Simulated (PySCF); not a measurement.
# CH3CF2CN: NMR shifts at several levels of theory

Aim: compute the NMR shifts of CH3CF2CN (`CC(F)(F)C#N`) at several levels, and see how far they spread and what each costs.

Computed with PySCF 2.14.0, with density-fitted response routines of our own, on a single molecule in the gas phase. Atoms are numbered from 0 throughout.

**Measured values to compare with.**

From G. Saielli, R. Bini, A. Bagno, Computational 19F NMR. 2. Organic compounds, RSC Adv. 2014, ESI (exp. from Berger-Braun-Kalinowski 1994 and Everett 1995): 19F shift of F2, F3 against CFCl3 (phase not stated) -85.4 ppm.

The results are compared with them further down.

## Step 1: The molecule as given

9 atoms, charge 0, multiplicity 1; geometry from: MMFF94s. The atoms were then displaced at random by about 0.03 Å, so the start is not that level's minimum.

Bonds of the start (Å): C0–C1 1.42, C1–F2 1.36, C1–F3 1.38, C1–C4 1.48, C4–N5 1.17, C0–H6 1.08, C0–H7 1.18, C0–H8 1.07.

## Step 2: Optimising the geometry at PBE0-D3(BJ)/def2-SVP

What the job is given:

```
{"job": {"xc": "PBE0", "basis": "def2-SVP", "d3": "d3bj", "grid": 1, "shake": 0.03, "kind": "geom"}, "charge": 0, "multiplicity": 1}
C     -0.940520     0.091340    -0.011340
C      0.363290    -0.394730     0.247180
F      0.359700    -1.694980    -0.149490
F      0.701280    -0.355900     1.585630
C      1.427490     0.351750    -0.469560
N      2.240250     0.999290    -1.003530
H     -1.725430    -0.427720     0.510660
H     -1.046680     1.222160     0.298220
H     -1.246630     0.139350    -1.033420
```

On the command line:

```
OMP_NUM_THREADS=1 python probes_run.py task.json out
```

This one command runs all jobs of the session in turn.

The program printed:

```text
step   0  E = -369.85442108  max force = 0.094222
step   1  E = -369.86633019  max force = 0.023571
step   2  E = -369.86848836  max force = 0.008869
step   3  E = -369.86902982  max force = 0.004688
step   4  E = -369.86917894  max force = 0.002413
step   5  E = -369.86924337  max force = 0.001516
step   6  E = -369.86925381  max force = 0.000479
step   7  E = -369.86925625  max force = 0.000240
optimisation converged
```

Wall time 25 s (1 thread of Arm Neoverse V1, shared host); peak memory 0.39 GiB.

Relaxation path:

| step | energy from step 0 (eV) | largest force component (eV/Å) |
| --- | --- | --- |
| 0 | 0.0000 | 4.8451 |
| 1 | -0.3241 | 1.2121 |
| 2 | -0.3828 | 0.4561 |
| 3 | -0.3975 | 0.2411 |
| 4 | -0.4016 | 0.1241 |
| 5 | -0.4033 | 0.0780 |
| 6 | -0.4036 | 0.0246 |
| 7 | -0.4037 | 0.0123 |

Distances of close pairs at the start and the end, largest changes first:

| bond | before (Å) | after (Å) | change (Å) |
| --- | --- | --- | --- |
| C0–C1 | 1.415 | 1.506 | +0.090 |
| C0–H7 | 1.177 | 1.098 | -0.080 |
| C1–F3 | 1.381 | 1.350 | -0.031 |
| C0–H8 | 1.068 | 1.098 | +0.030 |
| C0–H6 | 1.076 | 1.099 | +0.023 |
| C4–N5 | 1.168 | 1.155 | -0.013 |
| C1–F2 | 1.359 | 1.350 | -0.009 |
| C1–C4 | 1.484 | 1.487 | +0.003 |

The next job starts from the end point, and lists it.

| at the end point | value |
| --- | --- |
| point group (found at 0.08 Å tolerance) | Cs |
| rotational constants (GHz, main isotopes) | 5.236, 2.893, 2.838 |
| dipole moment (D) | 3.15 |

## Step 3: Nuclear shieldings: WP04/pcSseg-2

What the job is given:

```
{"job": {"kind": "nmr", "xc": "WP04", "basis": "pcSseg-2", "pop": false}, "charge": 0, "multiplicity": 1}
C     -0.984961     0.217128    -0.109017
C      0.324851    -0.471832     0.168125
F      0.443397    -1.578975    -0.595650
F      0.382079    -0.865405     1.458302
C      1.499399     0.399336    -0.101571
N      2.387787     1.101957    -0.326994
H     -1.793995    -0.488699     0.124071
H     -1.083084     1.109293     0.522962
H     -1.042726     0.507760    -1.165880
```

With the program's defaults for keys left out, this is: GIAO WP04/pcSseg-2 NMR shielding, non-relativistic, gas phase.

The program printed:

```text
coarse grid: 8352 points
cycle   1  E = -377.7667899713  dE =  8.243e-01  |g| = 1.254e+00  |ddm| = 2.054e+00
cycle   2  E = -376.9165405321  dE =  8.502e-01  |g| = 2.479e+00  |ddm| = 1.630e+00
cycle   3  E = -377.9515050844  dE = -1.035e+00  |g| = 5.531e-01  |ddm| = 1.313e+00
cycle   4  E = -378.0131768800  dE = -6.167e-02  |g| = 1.553e-01  |ddm| = 3.296e-01
cycle   5  E = -378.0174586221  dE = -4.282e-03  |g| = 5.121e-02  |ddm| = 1.157e-01
cycle   6  E = -378.0180012642  dE = -5.426e-04  |g| = 8.595e-03  |ddm| = 3.566e-02
cycle   7  E = -378.0180172127  dE = -1.595e-05  |g| = 1.967e-03  |ddm| = 7.787e-03
cycle   8  E = -378.0180179709  dE = -7.582e-07  |g| = 3.489e-04  |ddm| = 1.311e-03
final grid: 83944 points
cycle   9  E = -378.0233486895  dE = -1.253e-04  |g| = 7.429e-03  |ddm| = 4.992e-02
cycle  10  E = -378.0233360717  dE =  1.262e-05  |g| = 1.140e-02  |ddm| = 9.364e-03
cycle  11  E = -378.0233585574  dE = -2.249e-05  |g| = 2.171e-03  |ddm| = 5.628e-03
cycle  12  E = -378.0233591171  dE = -5.597e-07  |g| = 1.336e-03  |ddm| = 1.568e-03
cycle  13  E = -378.0233594720  dE = -3.549e-07  |g| = 3.274e-04  |ddm| = 7.290e-04
cycle  14  E = -378.0233594925  dE = -2.048e-08  |g| = 5.002e-05  |ddm| = 1.816e-04
cycle  15  E = -378.0233594930  dE = -5.243e-10  |g| = 1.171e-05  |ddm| = 5.174e-05
converged SCF energy = -378.0233594930

GIAO shielding tensors (ppm)
atom      isotropic    diamagn.    paramagn.     s11        s22        s33       span
  0 C      144.207     245.219    -101.012    127.654    133.813    171.154     43.500
  1 C       51.391     239.263    -187.872     26.228     61.918     66.026     39.799
  2 F      274.860     471.224    -196.364    163.373    321.586    339.621    176.248
  3 F      275.200     471.256    -196.056    164.284    321.459    339.858    175.575
  4 C       55.506     265.231    -209.725    -64.763    -63.380    294.661    359.424
  5 N      -51.682     328.165    -379.848   -216.988   -215.919    277.860    494.848
  6 H       29.701      29.273       0.428     26.692     27.953     34.457      7.766
  7 H       29.771      30.379      -0.608     26.842     28.072     34.400      7.558
  8 H       29.773      30.351      -0.579     26.845     28.059     34.413      7.567
```

Run time: 25 s. Hardware: 1 thread of Arm Neoverse V1, shared host; peak memory 0.94 GiB.

The references, computed at this level on geometries of the same kind, shield at (ppm): 1H TMS 31.61, 13C TMS 172.1, 19F CFCl3 177.3, 15N NH3 244.7. Their shielding less the atom's gives the shift. The references are single molecules in the gas phase, so shifts against H2O, NH3, PH3, H3PO4 or CFCl3 are not on the usual liquid scales and can be off by tens of ppm. Atoms listed in one row are averaged.

| atoms | environment | σ (ppm) | δ (ppm) | measured |
| --- | --- | --- | --- | --- |
| C1 | fully substituted sp3 carbon bonded to 2 F, α to a nitrile | 51.4 | 120.7 | – |
| C4 | nitrile carbon | 55.5 | 116.6 | – |
| C0 | methyl carbon | 144.2 | 27.9 | – |
| H6, H7, H8 | hydrogen on a methyl carbon | 29.75 | 1.86 | – |
| F2, F3 | fluorine of a CF2 group | 275.0 | -97.7 | -85.4 |
| N5 | nitrile nitrogen | -51.7 | 296.4 | – |

Measured data from: G. Saielli, R. Bini, A. Bagno, Computational 19F NMR. 2. Organic compounds, RSC Adv. 2014, ESI (exp. from Berger-Braun-Kalinowski 1994 and Everett 1995), against CFCl3.

## Step 4: Nuclear shieldings: B97-2/pcSseg-2

Same as in step 3 but for these lines:

```diff
@@ -1,2 +1,2 @@
-{"job": {"kind": "nmr", "xc": "WP04", "basis": "pcSseg-2", "pop": false}, "charge": 0, "multiplicity": 1}
+{"job": {"kind": "nmr", "xc": "B97-2", "basis": "pcSseg-2", "pop": false}, "charge": 0, "multiplicity": 1}
 C     -0.984961     0.217128    -0.109017
```

Level: GIAO B97-2/pcSseg-2 NMR shielding, non-relativistic, gas phase.

The program printed:

```text
coarse grid: 8352 points
cycle   1  E = -370.4263312648  dE =  8.107e-01  |g| = 8.862e-01  |ddm| = 2.108e+00
cycle   2  E = -370.0492243669  dE =  3.771e-01  |g| = 1.681e+00  |ddm| = 1.141e+00
cycle   3  E = -370.5440721056  dE = -4.948e-01  |g| = 3.161e-01  |ddm| = 8.704e-01
cycle   4  E = -370.5638791981  dE = -1.981e-02  |g| = 7.715e-02  |ddm| = 1.907e-01
cycle   5  E = -370.5649714371  dE = -1.092e-03  |g| = 2.386e-02  |ddm| = 5.609e-02
cycle   6  E = -370.5650881934  dE = -1.168e-04  |g| = 2.923e-03  |ddm| = 1.612e-02
cycle   7  E = -370.5650899857  dE = -1.792e-06  |g| = 6.529e-04  |ddm| = 2.993e-03
final grid: 83944 points
cycle   8  E = -370.5623988622  dE = -9.227e-05  |g| = 7.457e-03  |ddm| = 5.568e-02
cycle   9  E = -370.5623900193  dE =  8.843e-06  |g| = 1.035e-02  |ddm| = 7.977e-03
cycle  10  E = -370.5624057339  dE = -1.571e-05  |g| = 1.929e-03  |ddm| = 5.296e-03
cycle  11  E = -370.5624064487  dE = -7.149e-07  |g| = 6.305e-04  |ddm| = 1.187e-03
cycle  12  E = -370.5624065179  dE = -6.917e-08  |g| = 1.834e-04  |ddm| = 3.609e-04
cycle  13  E = -370.5624065256  dE = -7.650e-09  |g| = 1.584e-05  |ddm| = 1.202e-04
cycle  14  E = -370.5624065256  dE = -4.900e-11  |g| = 3.670e-06  |ddm| = 1.429e-05
converged SCF energy = -370.5624065256

GIAO shielding tensors (ppm)
atom      isotropic    diamagn.    paramagn.     s11        s22        s33       span
  0 C      156.326     246.569     -90.244    139.833    145.677    183.467     43.634
  1 C       68.364     238.427    -170.063     44.324     77.599     83.170     38.846
  2 F      276.678     468.467    -191.789    169.692    325.103    335.240    165.549
  3 F      277.038     468.495    -191.457    170.663    325.159    335.292    164.629
  4 C       63.997     266.329    -202.332    -52.310    -50.724    295.026    347.337
  5 N      -40.429     332.945    -373.374   -198.764   -197.882    275.358    474.123
  6 H       29.556      29.319       0.237     26.418     27.641     34.610      8.193
  7 H       29.596      30.246      -0.651     26.487     27.775     34.526      8.039
  8 H       29.598      30.219      -0.620     26.492     27.762     34.541      8.050
```

Run time: 25 s. Hardware: 1 thread of Arm Neoverse V1, shared host; peak memory 0.93 GiB.

In short: δ C4 119.5, C1 115.1, C0 27.1, F2 -99.4, H6 1.78 ppm (means over like atoms).

## Step 5: Nuclear shieldings: BHandHLYP/pcSseg-2

Same as in step 4 but for these lines:

```diff
@@ -1,2 +1,2 @@
-{"job": {"kind": "nmr", "xc": "B97-2", "basis": "pcSseg-2", "pop": false}, "charge": 0, "multiplicity": 1}
+{"job": {"kind": "nmr", "xc": "BHandHLYP", "basis": "pcSseg-2", "pop": false}, "charge": 0, "multiplicity": 1}
 C     -0.984961     0.217128    -0.109017
```

With the program's defaults for keys left out, this is: GIAO BHandHLYP/pcSseg-2 NMR shielding, non-relativistic, gas phase.

The program printed:

```text
coarse grid: 8352 points
cycle   1  E = -370.3518857184  dE =  9.174e-01  |g| = 8.955e-01  |ddm| = 2.075e+00
cycle   2  E = -370.2038444941  dE =  1.480e-01  |g| = 1.295e+00  |ddm| = 9.707e-01
cycle   3  E = -370.4992637095  dE = -2.954e-01  |g| = 1.807e-01  |ddm| = 6.436e-01
cycle   4  E = -370.5049100924  dE = -5.646e-03  |g| = 7.298e-02  |ddm| = 1.215e-01
cycle   5  E = -370.5059383833  dE = -1.028e-03  |g| = 1.275e-02  |ddm| = 4.579e-02
cycle   6  E = -370.5059670503  dE = -2.867e-05  |g| = 2.533e-03  |ddm| = 8.753e-03
cycle   7  E = -370.5059685817  dE = -1.531e-06  |g| = 4.821e-04  |ddm| = 2.285e-03
final grid: 83944 points
cycle   8  E = -370.5090159795  dE = -3.001e-05  |g| = 3.006e-03  |ddm| = 2.298e-02
cycle   9  E = -370.5090160080  dE = -2.850e-08  |g| = 3.089e-03  |ddm| = 2.909e-03
cycle  10  E = -370.5090175396  dE = -1.532e-06  |g| = 4.562e-04  |ddm| = 1.510e-03
cycle  11  E = -370.5090175557  dE = -1.606e-08  |g| = 3.624e-04  |ddm| = 3.887e-04
cycle  12  E = -370.5090175814  dE = -2.573e-08  |g| = 6.418e-05  |ddm| = 2.097e-04
cycle  13  E = -370.5090175822  dE = -8.397e-10  |g| = 1.198e-05  |ddm| = 3.969e-05
converged SCF energy = -370.5090175822

GIAO shielding tensors (ppm)
atom      isotropic    diamagn.    paramagn.     s11        s22        s33       span
  0 C      156.978     243.085     -86.107    140.401    146.352    184.182     43.780
  1 C       72.194     236.245    -164.051     48.991     81.842     85.750     36.759
  2 F      289.640     468.098    -178.458    182.203    339.845    346.872    164.670
  3 F      289.953     468.123    -178.171    183.137    339.703    347.017    163.881
  4 C       61.534     266.301    -204.766    -58.499    -56.719    299.822    358.321
  5 N      -53.426     330.428    -383.854   -218.390   -215.773    273.884    492.274
  6 H       29.570      29.190       0.380     26.287     27.592     34.831      8.544
  7 H       29.632      29.937      -0.306     26.437     27.738     34.721      8.283
  8 H       29.634      29.913      -0.279     26.443     27.724     34.735      8.292
```

Run time: 24 s. Hardware: 1 thread of Arm Neoverse V1, shared host; peak memory 0.93 GiB.

Key values: δ C4 122.7, C1 112.1, C0 27.3, F2 -87.8, H6 1.84 ppm (means over like atoms).

[end of part 1 of 2]
